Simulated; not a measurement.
# Na₂− (doublet): one geometry, many settings at distance Na1–Na2 = 9.443 Å

Aim: run Na₂− (doublet) at one geometry under a spread of methods and options, and see what each costs and gives.

Computed with an electronic-structure code, Gaussian basis. Level: the settings change from run to run.

51 further runs of the same task are left out: 22 for a known fault of the program, 25 that didn't finish, 4 set aside as unsound or not needed. Runs told in other sessions of the task aren't counted.

## (1) The geometry

The geometry derives from a PBE0/def2-TZVPD stationary point (not a proven minimum). One bond is set to the value named and the two fragments are kept rigid.

2 atoms, charge -1, spin multiplicity 2.

Atoms are counted from 1 here; the program's logs count them from 0.

No contacts short enough for the rule that draws bonds.

## (2) CCSDT(Q)/B on UHF/def2-SVPD

Contents of in.yaml:

```yaml
crystal:
  periodic: [false, false, false]
  atoms:
    - {symbol: Na, position_ang: [0.000000, 0.000000, 0.000000]}
    - {symbol: Na, position_ang: [0.000000, 0.000000, 9.443000]}
basis:
  gaussian: {orbitals: def2-SVPD}
total_charge: -1
magnetization: {spin_polarized: true, initial_magnetization: 1}
hamiltonian: {pseudopotentials: {relativity: none}}
correlation: {method: ccsdt_q_b, electrons: outside_noble_gas}
```

Launch:

```sh
> dft run in.yaml --threads 1 --pin off --events-out ev --progress --plain --max-ram 2393MiB
```

The log of the run:

```text
Functional definition: HF
  name "HF"
  cite "Fock, Z. Phys. 61, 126 (1930) doi:10.1007/BF01340294"
  parent pbe
  exchange = exact_x
  correlation = 0
481 factors; integrals over basis functions are off by at most 1.5e-7 eV
mean field evaluation 1: about -8804.8058 eV, gradient 5.6e-1 eV
mean field evaluation 2: about -8804.8083 eV, gradient 5.9e-1 eV
mean field evaluation 4: about -8804.8714 eV, gradient 3.6e-1 eV
mean field evaluation 8: about -8805.0066 eV, gradient 2.4e-1 eV
mean field evaluation 16: about -8805.0209 eV, gradient 3.0e-4 eV
mean field evaluation 32: about -8805.0505 eV, gradient 5.3e-5 eV
mean field evaluation 64: about -8804.9215 eV, gradient 3.0e-1 eV
mean field evaluation 96: about -8805.0191 eV, gradient 8.5e-2 eV
mean field evaluation 128: about -8805.0209 eV, gradient 9.2e-7 eV
mean field evaluation 160: about -8803.7487 eV, gradient 2.2e0 eV
mean field evaluation 192: about -8804.8122 eV, gradient 3.0e-1 eV
mean field evaluation 224: about -8804.2356 eV, gradient 4.2e-1 eV
mean field evaluation 256: about -8805.0243 eV, gradient 2.1e-2 eV
mean field evaluation 288: about -8805.0228 eV, gradient 3.6e-1 eV
mean field evaluation 320: about -8805.0398 eV, gradient 7.9e-2 eV
mean field evaluation 352: about -8804.8298 eV, gradient 5.5e-1 eV
mean field evaluation 384: about -8803.9700 eV, gradient 1.3e-1 eV
mean field evaluation 416: about -8805.0505 eV, gradient 6.9e-7 eV
mean field evaluation 448: about -8804.5848 eV, gradient 3.9e-1 eV
mean field evaluation 480: about -8804.9382 eV, gradient 1.9e-1 eV
mean field evaluation 512: about -8804.9448 eV, gradient 2.1e-1 eV
mean field evaluation 544: about -8804.7220 eV, gradient 4.0e-2 eV
mean field evaluation 576: about -8804.7174 eV, gradient 8.7e-1 eV
mean field evaluation 608: about -8804.9721 eV, gradient 5.9e-1 eV
mean field evaluation 640: about -8804.5037 eV, gradient 1.6e0 eV
mean field evaluation 672: about -8804.1725 eV, gradient 3.7e-2 eV
mean field evaluation 704: about -8804.1747 eV, gradient 2.7e-3 eV
mean field evaluation 736: about -8804.6202 eV, gradient 4.3e-3 eV
mean field evaluation 768: about -8804.1603 eV, gradient 2.2e-1 eV
mean field evaluation 800: about -8804.1054 eV, gradient 1.7e-1 eV
mean field evaluation 832: about -8803.1522 eV, gradient 4.5e-1 eV
mean field evaluation 864: about -8803.0986 eV, gradient 6.3e-1 eV
mean field evaluation 896: about -8803.1161 eV, gradient 1.9e0 eV
mean field evaluation 928: about -8803.1150 eV, gradient 1.0e-3 eV
mean field evaluation 960: about -8802.4686 eV, gradient 8.2e-1 eV
mean field evaluation 992: about -8802.4539 eV, gradient 1.2e0 eV
mean field evaluation 1024: about -8802.7017 eV, gradient 6.1e-2 eV
mean field evaluation 1056: about -8802.7104 eV, gradient 9.5e-2 eV
mean field evaluation 1088: about -8802.8025 eV, gradient 2.3e-1 eV
mean field evaluation 1120: about -8802.8100 eV, gradient 1.0e-1 eV
mean field evaluation 1152: about -8802.6603 eV, gradient 3.6e-1 eV
mean field evaluation 1184: about -8802.7007 eV, gradient 5.9e-2 eV
mean field evaluation 1216: about -8802.7103 eV, gradient 1.0e-1 eV
mean field evaluation 1248: about -8802.3303 eV, gradient 1.1e0 eV
mean field evaluation 1280: about -8801.9612 eV, gradient 1.3e0 eV
mean field evaluation 1312: about -8804.1747 eV, gradient 2.3e-6 eV
mean field evaluation 1344: about -8804.9318 eV, gradient 9.3e-3 eV
mean field evaluation 1376: about -8804.9318 eV, gradient 8.7e-4 eV
mean field -8805.05050706 eV, -323.5796378567 hartree, gradient 6.9e-7 eV, S^2 1.304830; 35 other end points of the search recorded, 0 dependent functions left out
determinant -8805.05050706 eV, -323.5796378567 hartree, with singles and doubles -8805.66220465 eV, -323.6021173288 hartree
determinant -8805.04855129 eV, -323.5795659838 hartree, with singles and doubles -8805.65604080 eV, -323.6018908115 hartree
determinant -8805.02086219 eV, -323.5785484280 hartree, with singles and doubles -8805.61221170 eV, -323.6002801215 hartree
determinant -8804.76637795 eV, -323.5691963048 hartree, with singles and doubles -8805.60912550 eV, -323.6001667060 hartree
determinant -8804.72232596 eV, -323.5675774238 hartree, with singles and doubles -8804.77764261 eV, -323.5696102733 hartree
determinant -8804.62016131 eV, -323.5638229422 hartree, with singles and doubles -8805.01366200 eV, -323.5782838258 hartree
determinant -8804.17470811 eV, -323.5474528392 hartree, with singles and doubles -8804.61017956 eV, -323.5634561196 hartree
determinant -8804.10724242 eV, -323.5449735207 hartree, with singles and doubles -8804.55620757 eV, -323.5614726858 hartree
determinant -8803.12030640 eV, -323.5087042909 hartree, with singles and doubles -8803.54274925 eV, -323.5242287794 hartree
determinant -8803.11502212 eV, -323.5085100972 hartree, with singles and doubles -8803.84729788 eV, -323.5354207349 hartree
determinant -8803.08783341 eV, -323.5075109306 hartree, with singles and doubles -8803.48230290 eV, -323.5220074171 hartree
determinant -8802.89283317 eV, -323.5003448041 hartree, with singles and doubles -8802.99448976 eV, -323.5040806148 hartree
determinant -8802.82321782 eV, -323.4977864868 hartree, with singles and doubles -8802.89066818 eV, -323.5002652419 hartree
determinant -8802.81177791 eV, -323.4973660780 hartree, with singles and doubles -8802.86130693 eV, -323.4991862359 hartree
determinant -8802.61793294 eV, -323.4902424067 hartree, with singles and doubles -8802.83181608 eV, -323.4981024674 hartree
determinant -8805.05050706 eV, -323.5796378567 hartree, with singles and doubles -8805.65398915 eV, -323.6018154146 hartree
determinant -8805.04855129 eV, -323.5795659838 hartree, with singles and doubles -8805.64224927 eV, -323.6013839821 hartree
determinant -8805.02086219 eV, -323.5785484280 hartree, with singles and doubles -8805.59660898 eV, -323.5997067322 hartree
determinant -8805.05050706 eV, -323.5796378567 hartree, with singles and doubles -8805.66826269 eV, -323.6023399575 hartree
determinant -8805.04855129 eV, -323.5795659838 hartree, with singles and doubles -8805.65669203 eV, -323.6019147438 hartree
determinant -8805.02086219 eV, -323.5785484280 hartree, with singles and doubles -8805.67205853 eV, -323.6024794521 hartree
determinant -8804.76637795 eV, -323.5691963048 hartree, with singles and doubles -8805.60645993 eV, -323.6000687479 hartree
10 core orbitals not correlated: weight in the atoms' cores, before any rotation towards them, 1.000 or more for the frozen orbitals, at most 0.000 for the correlated occupied ones
reference -8805.02086219 eV, -323.5785484280 hartree; 2, 1 occupied and 24, 25 virtual orbitals, 481 factors
second order -0.26059583 eV of doubles, -0.00000000 eV of singles
cycle   1  -0.31256629 eV  change   -1.0e-1 eV  update   7.6e-2
cycle   2  -0.37689035 eV  change   -6.4e-2 eV  update   6.3e-2
cycle   3  -0.42408716 eV  change   -4.7e-2 eV  update   5.4e-2
cycle   4  -0.60154355 eV  change   -1.8e-1 eV  update   4.7e-2
cycle   5  -0.58697160 eV  change    1.5e-2 eV  update   2.3e-2
cycle   6  -0.62827015 eV  change   -4.1e-2 eV  update   1.7e-2
cycle   7  -0.65685271 eV  change   -2.9e-2 eV  update   1.1e-2
cycle   8  -0.65206406 eV  change    4.8e-3 eV  update   5.6e-3
cycle   9  -0.66409755 eV  change   -1.2e-2 eV  update   3.8e-3
cycle  10  -0.66448932 eV  change   -3.9e-4 eV  update   2.0e-3
cycle  11  -0.66139001 eV  change    3.1e-3 eV  update   1.4e-3
cycle  12  -0.66229406 eV  change   -9.0e-4 eV  update   7.9e-4
cycle  13  -0.66210408 eV  change    1.9e-4 eV  update   5.2e-4
cycle  14  -0.66231237 eV  change   -2.1e-4 eV  update   2.8e-4
cycle  15  -0.66239569 eV  change   -8.3e-5 eV  update   1.6e-4
cycle  16  -0.66241249 eV  change   -1.7e-5 eV  update   6.2e-5
cycle  17  -0.66242863 eV  change   -1.6e-5 eV  update   3.0e-5
cycle  18  -0.66244071 eV  change   -1.2e-5 eV  update   1.5e-5
cycle  19  -0.66244547 eV  change   -4.8e-6 eV  update   7.3e-6
cycle  20  -0.66244481 eV  change    6.6e-7 eV  update   2.8e-6
cycle  21  -0.66244445 eV  change    3.6e-7 eV  update   1.0e-6
cycle  22  -0.66244411 eV  change    3.5e-7 eV  update   4.9e-7
cycle  23  -0.66244407 eV  change    3.2e-8 eV  update   2.1e-7
cycle  24  -0.66244407 eV  change   1.5e-10 eV  update   1.1e-7
perturbative correction 0.00000000 eV, 0.0000000000 hartree
WARN: these amplitudes may be one of several solutions (largest doubles amplitude 0.13, level shift 1.36 eV)
Total energy: -8805.68330626 eV, -323.6028927987 hartree
```

Wall time 12 s (1 thread of Arm Neoverse V1, shared host).

From the report: ⟨S²⟩ of the determinant 1.268 (pure doublet: 0.75); correlation -0.6624 eV; T1 0.187; largest double amplitude 0.13. The determinant of CCSDT(Q)/B (⟨S²⟩ 1.27) is far from a pure spin state, so its energy mixes those of several spin states; high orders of coupled cluster remove much of that, low ones don't. The report flags that the cluster equations may have other roots.

## (3) FCI/aug-cc-pVDZ

Contents of in.yaml:

```yaml
crystal:
  periodic: [false, false, false]
  atoms:
    - {symbol: Na, position_ang: [0.000000, 0.000000, 0.000000]}
    - {symbol: Na, position_ang: [0.000000, 0.000000, 9.443000]}
basis:
  gaussian: {orbitals: aug-cc-pVDZ, fitting: {mean_field: def2-universal-jkfit}}
total_charge: -1
magnetization: {spin_polarized: false, initial_magnetization: 1}
correlation: {method: fci, electrons: outside_noble_gas}
accuracy: high
output: {forces: true}
```

Same command.

The log of the run:

```text
Functional definition: HF
  name "HF"
  cite "Fock, Z. Phys. 61, 126 (1930) doi:10.1007/BF01340294"
  parent pbe
  exchange = exact_x
  correlation = 0
224 factors; integrals over basis functions are off by at most 3.3e-1 eV
mean field evaluation 1: about -8808.1359 eV, gradient 5.6e-1 eV
mean field evaluation 2: about -8808.1520 eV, gradient 1.7e-1 eV
mean field evaluation 4: about -8808.1536 eV, gradient 4.9e-2 eV
mean field evaluation 8: about -8808.1537 eV, gradient 6.8e-5 eV
mean field evaluation 16: about -8808.4041 eV, gradient 6.1e-2 eV
mean field evaluation 32: about -8807.3828 eV, gradient 3.6e0 eV
mean field -8808.40424817 eV, -323.7028855693 hartree, gradient 1.9e-8 eV, S^2 0.750000; 8 other end points of the search recorded, 0 dependent functions left out
determinant -8808.15373791 eV, -323.6936794871 hartree, with singles and doubles -8809.06683330 eV, -323.7272351237 hartree
determinant -8808.06929176 eV, -323.6905761485 hartree, with singles and doubles -8808.98800314 eV, -323.7243381688 hartree
determinant -8808.15373791 eV, -323.6936794871 hartree, with singles and doubles -8809.05986241 eV, -323.7269789485 hartree
determinant -8808.06929176 eV, -323.6905761485 hartree, with singles and doubles -8808.97878134 eV, -323.7239992741 hartree
unrestricted determinant -8808.48905557 eV, -323.7060021839 hartree, S^2 1.3088
10 core orbitals not correlated: weight in the atoms' cores, before any rotation towards them, 1.000 or more for the frozen orbitals, at most 0.000 for the correlated occupied ones
reference -8808.15373791 eV, -323.6936794871 hartree; 2, 1 occupied and 42, 43 virtual orbitals, 224 factors
state -8809.09747484 eV, -323.7283611795 hartree
the calculation of the forces begins
Total energy: -8809.09747484 eV, -323.7283611795 hartree
Atom 0 at     0.000000     0.000000     0.000000 Å, force    -0.000000     0.000000     0.029101 eV/Å
Atom 1 at     0.000000     0.000000     9.443000 Å, force     0.000000    -0.000000    -0.029101 eV/Å
Dipole moment:    -0.000000    -0.000000     0.000000 e Å
```

It took 4.1 s on 1 thread of Arm Neoverse V1, shared host.

From the report: 5,620 determinants, symmetry B1u.

## (4) CCSD(T)/x2c-TZVPPall

Contents of in.yaml:

```yaml
crystal:
  periodic: [false, false, false]
  atoms:
    - {symbol: Na, position_ang: [0.000000, 0.000000, 0.000000]}
    - {symbol: Na, position_ang: [0.000000, 0.000000, 9.443000]}
basis:
  gaussian: {orbitals: x2c-TZVPPall}
total_charge: -1
magnetization: {spin_polarized: true, initial_magnetization: 1}
hamiltonian: {xc: {name: PBE0}}
correlation: {method: ccsd_t, electrons: outside_noble_gas}
scf: {lower_state_search: off}
```

Same command.

The log of the run:

```text
Functional definition: PBE0
  name "PBE0"
  cite "Adamo & Barone, J. Chem. Phys. 110, 6158 (1999) doi:10.1063/1.478522"
  cite "Perdew, Burke & Ernzerhof, Phys. Rev. Lett. 77, 3865 (1996) doi:10.1103/PhysRevLett.77.3865"
  parent pbe
  parameter a = 0.25
  parameter kappa = 0.804
  parameter beta = 0.06672455060314922
  exchange = (1 - a)*pbe_x(kappa = kappa, mu = beta*pi^2/3) + a*exact_x
  correlation = pbe_c(beta = beta)
these checks for a lower state are left out or cut short: stability, starts, cluster_reference, orbital_swaps, neighbouring_geometries, increment
586 factors; integrals over basis functions are off by at most 1.8e-4 eV
mean field evaluation 1: about -8838.2873 eV, gradient 2.4e0 eV
mean field evaluation 2: about -8838.2875 eV, gradient 2.4e0 eV
mean field evaluation 4: about -8838.3056 eV, gradient 7.7e-2 eV
mean field evaluation 8: about -8838.3069 eV, gradient 3.4e-2 eV
mean field evaluation 16: about -8838.3073 eV, gradient 1.9e-4 eV
mean field -8838.30727080 eV, -324.8018013821 hartree, gradient 1.8e-6 eV, S^2 0.763163; 0 other end points of the search recorded, 0 dependent functions left out
10 core orbitals not correlated: weight in the atoms' cores, before any rotation towards them, 1.000 or more for the frozen orbitals, at most 0.000 for the correlated occupied ones
reference -8819.31104053 eV, -324.1037027958 hartree; 2, 1 occupied and 52, 53 virtual orbitals, 586 factors
second order -0.55850426 eV of doubles, -0.08696786 eV of singles
cycle   1  -0.60441475 eV  change   -1.9e-1 eV  update   8.5e-2
cycle   2  -0.70517220 eV  change   -1.0e-1 eV  update   5.6e-2
cycle   3  -0.89695445 eV  change   -1.9e-1 eV  update   4.0e-2
cycle   4  -0.89914467 eV  change   -2.2e-3 eV  update   1.0e-2
cycle   5  -0.92925392 eV  change   -3.0e-2 eV  update   6.4e-3
cycle   6  -0.89679360 eV  change    3.2e-2 eV  update   4.6e-3
cycle   7  -0.91939423 eV  change   -2.3e-2 eV  update   3.7e-3
cycle   8  -0.91148954 eV  change    7.9e-3 eV  update   1.7e-3
cycle   9  -0.91314097 eV  change   -1.7e-3 eV  update   8.1e-4
cycle  10  -0.91247385 eV  change    6.7e-4 eV  update   3.3e-4
cycle  11  -0.91362150 eV  change   -1.1e-3 eV  update   2.9e-4
cycle  12  -0.91379811 eV  change   -1.8e-4 eV  update   6.8e-5
cycle  13  -0.91380936 eV  change   -1.1e-5 eV  update   3.7e-5
cycle  14  -0.91380265 eV  change    6.7e-6 eV  update   2.1e-5
cycle  15  -0.91380374 eV  change   -1.1e-6 eV  update   1.2e-5
cycle  16  -0.91380449 eV  change   -7.6e-7 eV  update   4.3e-6
cycle  17  -0.91380543 eV  change   -9.4e-7 eV  update   2.4e-6
cycle  18  -0.91380472 eV  change    7.1e-7 eV  update   9.4e-7
cycle  19  -0.91380468 eV  change    4.7e-8 eV  update   4.5e-7
perturbative correction -0.00952822 eV, -0.0003501557 hartree
WARN: these amplitudes may be one of several solutions (largest doubles amplitude 0.12, level shift 3.22 eV)
Total energy: -8820.23437343 eV, -324.1376346540 hartree
Relativity: scalar
Checks for a lower state left out: stability, starts, cluster_reference, orbital_swaps, neighbouring_geometries, increment
```

Wall time 3.5 s (1 thread of Arm Neoverse V1, shared host).

From the report: ⟨S²⟩ of the determinant 0.763 (pure doublet: 0.75); correlation -0.9233 eV; T1 0.057; largest double amplitude 0.12. The orbitals are Kohn-Sham ones, so correlation energy and T1 don't compare with those on Hartree-Fock orbitals. The report flags that the cluster equations may have other roots.

## (5) MP2 on UHF/6-31++G**

Contents of in.yaml:

```yaml
crystal:
  periodic: [false, false, false]
  atoms:
    - {symbol: Na, position_ang: [0.000000, 0.000000, 0.000000]}
    - {symbol: Na, position_ang: [0.000000, 0.000000, 9.443000]}
basis:
  gaussian: {orbitals: "6-31++G**"}
total_charge: -1
magnetization: {spin_polarized: true, initial_magnetization: 1}
correlation: {method: mp2, electrons: outside_noble_gas}
accuracy: high
```

Launched as before.

The log of the run:

```text
Functional definition: HF
  name "HF"
  cite "Fock, Z. Phys. 61, 126 (1930) doi:10.1007/BF01340294"
  parent pbe
  exchange = exact_x
  correlation = 0
676 factors; integrals over basis functions are off by at most 3.6e-9 eV
mean field evaluation 1: about -8807.6326 eV, gradient 8.1e-1 eV
mean field evaluation 2: about -8807.6339 eV, gradient 8.1e-1 eV
mean field evaluation 4: about -8807.7871 eV, gradient 3.2e-1 eV
mean field evaluation 8: about -8807.8450 eV, gradient 7.8e-2 eV
mean field evaluation 16: about -8807.8531 eV, gradient 1.2e-8 eV
mean field evaluation 32: about -8807.8023 eV, gradient 2.8e-1 eV
mean field evaluation 64: about -8807.7850 eV, gradient 5.9e-2 eV
mean field evaluation 96: about -8807.6585 eV, gradient 1.4e-4 eV
mean field evaluation 128: about -8807.7681 eV, gradient 8.8e-1 eV
mean field evaluation 160: about -8807.2951 eV, gradient 1.3e-8 eV
mean field evaluation 192: about -8807.8389 eV, gradient 1.7e-1 eV
mean field evaluation 224: about -8807.8435 eV, gradient 2.3e-1 eV
mean field evaluation 256: about -8807.7925 eV, gradient 1.7e-1 eV
mean field evaluation 288: about -8807.8267 eV, gradient 3.7e-1 eV
mean field evaluation 320: about -8807.8219 eV, gradient 3.8e-1 eV
mean field evaluation 352: about -8807.6580 eV, gradient 3.9e-2 eV
mean field evaluation 384: about -8807.9603 eV, gradient 1.4e-1 eV
mean field evaluation 416: about -8807.7917 eV, gradient 3.0e-1 eV
mean field evaluation 448: about -8807.8531 eV, gradient 1.5e-3 eV
mean field -8807.85310702 eV, -323.6826315056 hartree, gradient 3.1e-8 eV, S^2 1.301714; 24 other end points of the search recorded, 0 dependent functions left out
10 core orbitals not correlated: weight in the atoms' cores, before any rotation towards them, 1.000 or more for the frozen orbitals, at most 0.000 for the correlated occupied ones
reference -8807.85310702 eV, -323.6826315056 hartree; 2, 1 occupied and 34, 35 virtual orbitals, 676 factors
second order -0.20853588 eV of doubles, -0.00000000 eV of singles
Total energy: -8808.06164289 eV, -323.6902950577 hartree
```

Wall time 4.6 s (1 thread of Arm Neoverse V1, shared host).

From the report: ⟨S²⟩ of the determinant 1.302 (pure doublet: 0.75). The determinant of MP2 (⟨S²⟩ 1.30) is far from a pure spin state, so its energy mixes those of several spin states; that is harmless only where they are near-degenerate.

(Continued in part 2 of 2.)
